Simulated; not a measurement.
## Lattice thermal conductivity of KCl (rock salt, Fm-3m)

Method: a three-phonon Boltzmann calculation with natural isotopes; r2SCAN functional, plane-wave PAW; third-order constants from a 54-atom supercell out to 6.7 Å, harmonic mesh 6×6×6, k mesh 6×6×6, scattering mesh 15×15×15.

| T (K) | κ (W/m/K) | κ, relaxation time | coherences (mean) |
|---|---|---|---|
| 100 | 29 | 21 | 0.057 |
| 150 | 21 | 15 | 0.072 |
| 200 | 16 | 11 | 0.081 |
| 250 | 13 | 9.2 | 0.087 |
| 300 | 11 | 7.8 | 0.092 |
| 400 | 8.7 | 5.9 | 0.10 |
| 500 | 7.0 | 4.8 | 0.11 |
| 600 | 5.9 | 4.1 | 0.12 |
| 800 | 4.6 | 3.1 | 0.13 |

- mean free path below which half of κ is carried at 300 K: 16 nm
- highest phonon frequency: 6.3 THz
- exponent n of κ ∝ T⁻ⁿ above 300 K: 0.92

Computed at 300 K against measurement: lattice thermal conductivity 11 computed, 7.1 measured W/(m K) (+58 %; Cormac Toher, Corey Oses, Jose J. Plata et al., Physical Review Materials (2017), arXiv:1611.05714).  

The result is for a perfect infinite crystal and omits four-phonon processes.

Whether this phase is the stable one at each condition was not tested.
